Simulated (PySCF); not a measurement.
# M06-2X/6-31G run of H2O (water)

What is the vertical ionisation energy of H2O (water) at M06-2X/6-31G? The job is set up through a Python script.

Program for the calculation: PySCF 2.14.0.

8 further runs of the same task are left out: 8 set aside as unsound or not needed.

**Experimental background.**

NIST CCCBDB quotes, for the gas: dipole moment 1.85 D.

How close the calculation comes is told below.

**1. The system as given**

H2O has 3 atoms, charge 0, and is taken as a singlet. As SMILES, `O`. The shape is that of a PBE0-D4/def2-TZVP optimisation.

Bond lengths: O1–H2 0.960 Å, O1–H3 0.960 Å. Angles: H2–O1–H3 105.1°.

**2. The energy at M06-2X/6-31G**

The input, run.py:

```python
# O
from pyscf import gto, dft

mol = gto.M(
    atom='O -0.302700 0.200200 -0.140600; H 0.466500 0.548400 0.315300; H -0.163800 -0.748600 -0.174700',
    charge=0,
    verbose=3,
    max_memory=1860,
    spin=0,
    basis='6-31g',
)

mf = dft.RKS(mol, xc='m06-2x')
mf.conv_tol = 1e-10
mf.grids.level = 5
mf.kernel()
if not mf.converged:
    mf = mf.newton().run(mf.mo_coeff, mf.mo_occ)

e_final = mf.e_tot
print('E = %.10f Eh' % e_final)
```

On the command line:

```
OMP_NUM_THREADS=1 python run.py
```

Output:

```text
converged SCF energy = -76.3491718547104
E = -76.3491718547 Eh
```

It took 1.4 s on 1 thread of Intel Xeon Platinum 8375C at 2.90GHz (Ice Lake), shared host; peak memory 0.16 GiB.

**3. The doublet cation**

The input, job.py:

```python
from pyscf import gto, dft

mol = gto.Mole()
mol.atom = '''
O     -0.572020     0.378323    -0.265695
H      0.881557     1.036326     0.595831
H     -0.309537    -1.414649    -0.330135
'''
mol.charge = 1
mol.basis = '6-31g'
mol.verbose = 3
mol.spin = 1
mol.unit = 'bohr'
mol.max_memory = 1860
mol.build()

mf = dft.UKS(mol, xc='m06-2x')
mf.grids.level = 5
mf.conv_tol = 1e-10
mf.kernel()
if not mf.converged:
    mf = mf.newton().run(mf.mo_coeff, mf.mo_occ)

e_tot = mf.e_tot
print(f'total energy: {e_tot:.8f} hartree')
```

On the command line:

```
OMP_NUM_THREADS=1 python job.py
```

Output:

```text
converged SCF energy = -75.8908952331324  <S^2> = 0.75214558  2S+1 = 2.0021444
total energy: -75.89089523 hartree
```

Wall time 3.3 s (1 thread of Intel Xeon Platinum 8375C at 2.90GHz (Ice Lake), shared host); peak memory 0.17 GiB.

**4. Outcome**

Level: M06-2X/6-31G.

| quantity | value |
| --- | --- |
| singlet H2O: total energy | -76.34917 Eh |
| singlet H2O: dipole moment | 2.54 D |
| singlet H2O: HOMO energy | -10.26 eV |
| singlet H2O: LUMO energy | 2.96 eV |
| singlet H2O: HOMO–LUMO gap | 13.22 eV |
| doublet cation: total energy | -75.89090 Eh |
| doublet cation: HOMO energy (highest over α and β) | -24.72 eV |
| doublet cation: LUMO energy (lowest over α and β) | -14.51 eV |
| doublet cation: ⟨S²⟩ | 0.752 |
| vertical ionisation energy (to the doublet cation) | 12.470 eV |

In words: Removing an electron at fixed nuclei costs 12.47 eV (288 kcal/mol). −ε(HOMO) before ionisation, 10.26 eV, is 2.21 eV below this ionisation energy. At M06-2X/6-31G: The measured dipole moment is 1.85 D (NIST CCCBDB); the computed value is 0.69 D (37 %) too high. Mulliken charges (doublet cation) run from -0.07 on O1 to +0.53 on H2; they depend strongly on the basis.
